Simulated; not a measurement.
**Fluorite BaF2, direct gap at Γ**

Reference value: 11 eV (measured, temperature not stated, not corrected to a static lattice; as tabulated in Cadelano and Cappellini (2011), arXiv:1107.5962).

Problem. Which of these levels comes closest to the reference?
A) r²SCAN-D4
B) LDA+SOC
C) revPBE
D) G0W0@HSE06

Solution. D, G0W0@HSE06

```json
[
 {"level (code)": "LDA+SOC", "value (eV)": "6.51", "cell (Å³/atom)": "19.86", "difference (eV)": "-4.49"},
 {"level (code)": "revPBE", "value (eV)": "6.90", "cell (Å³/atom)": "21.15", "difference (eV)": "-4.10"},
 {"level (code)": "r²SCAN-D4", "value (eV)": "7.54", "cell (Å³/atom)": "19.69", "difference (eV)": "-3.46"},
 {"level (code)": "G0W0@HSE06", "value (eV)": "11.15", "cell (Å³/atom)": "19.86", "difference (eV)": "+0.15"}
]
```

Closest of the ranked levels: G0W0@HSE06 (+0.15 eV). Farthest off among them: LDA+SOC (-4.49 eV).

Density-functional gaps are differences of (generalised) Kohn–Sham levels of a static lattice; semilocal ones lie below quasiparticle gaps as a rule. Measured gaps hold zero-point and thermal shifts unless a correction is named. Spin–orbit coupling is included only where a level's name says +SOC; with heavier elements it mostly lowers gaps and can invert bands.  G0W0@HSE06: GW on a hybrid start was not checked against another program. G0W0@HSE06: the correction to the complete basis was taken at k points off the band edges. Values are at the measured cell; revPBE at the level's own relaxed cell; r²SCAN-D4 at the level's own relaxed cell. Cutoffs differ between the levels. The program's density-functional and Hartree–Fock values are scalar-relativistic unless marked +SOC, with PAW data made under PBE.

Differences are worked out from the printed values.
